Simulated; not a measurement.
With the unnamed program at the PBEsol level (PAW), Li2O in the anti-fluorite structure (Fm-3m) relaxes to a = 4.580 Å. O has 8 nearest neighbours from 1.98 Å (cubic); Li has 4 nearest neighbours from 1.98 Å (tetrahedral). Against the elements it lies at -1.84 eV/atom, with no fitted shifts.

The Kohn–Sham gap is 4.88 eV (indirect). The valence maximum lies at Γ and the conduction minimum at X (3 equivalent valleys). The screened hybrid HSE06 puts the gap at 6.64 eV. The electron mass is 0.43, 0.43, 0.82 mₑ (principal values).

An equation-of-state fit gives a bulk modulus of 829 kbar.

Measured, for comparison: gap (eV) 8.00 [temperature not stated; as given in arXiv:1807.05623] against 4.88; HSE06 6.64; a (Å) 4.573 [0 K or low temperature; as given in Alok Shukla, Michael Dolg, Peter Fulde et al., The Journal of Chemical Physics (1998), arXiv:cond-mat/9803380] against 4.580; B₀ (GPa) 89.0 [0 K or low temperature; as given in Alok Shukla, Michael Dolg, Peter Fulde et al., The Journal of Chemical Physics (1998), arXiv:cond-mat/9803380] against 82.9. The calculation is for a static lattice.

The cell was relaxed with PBEsol under the symmetry of its start. The references are the lowest solids computed at this level, not always the standard phases (solids in place of the gases).

Potentials: the later of the program's two PAW sets.
